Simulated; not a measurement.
In plane-wave PAW PBEsol, ZnAu in the CsCl type structure (Pm-3m) relaxes to a = 3.129 Å. Its formation energy from the elements is -0.22 eV/atom, with no fitted shifts.

Electronic character: metallic (no gap). Gap from PBEsol with spin–orbit coupling: none (metallic).

The bulk modulus is 143 GPa. The relaxed-ion elastic constants in GPa are C11 = 151, C12 = 139, C44 = 57.8. The elastic constants imply a Debye temperature near 181 K. The highest mode at Γ lies at 144 cm⁻¹.

Measured, for comparison: B₀ (GPa) 131 [temperature not stated; as given in Niraj K. Nepal, Santosh Adhikari, Bimal Neupane et al., Physical review. B. (2020), arXiv:2007.11150] against 143; ΔH_f (eV/atom) -0.23 [temperature not stated; as given in Niraj K. Nepal, Santosh Adhikari, Bimal Neupane et al., Physical review. B. (2020), arXiv:2007.11150] against -0.22. The calculation is for a static lattice.

The cell was relaxed with PBEsol under the symmetry of its start; of distortions, only those at the zone centre were tested. As this level gives no gap, shear constants depend on the k-mesh and smearing (Fermi–Dirac, 0.1 eV here). As this level gives no gap, phonon frequencies hold no LO–TO term and depend on the k-mesh and smearing (Fermi–Dirac, 0.1 eV here). The references are the lowest solids computed at this level, not always the standard phases. Scalar-relativistic: spin–orbit coupling is off unless named, which matters more the heavier the elements.

Potentials: the later of the program's two PAW sets.
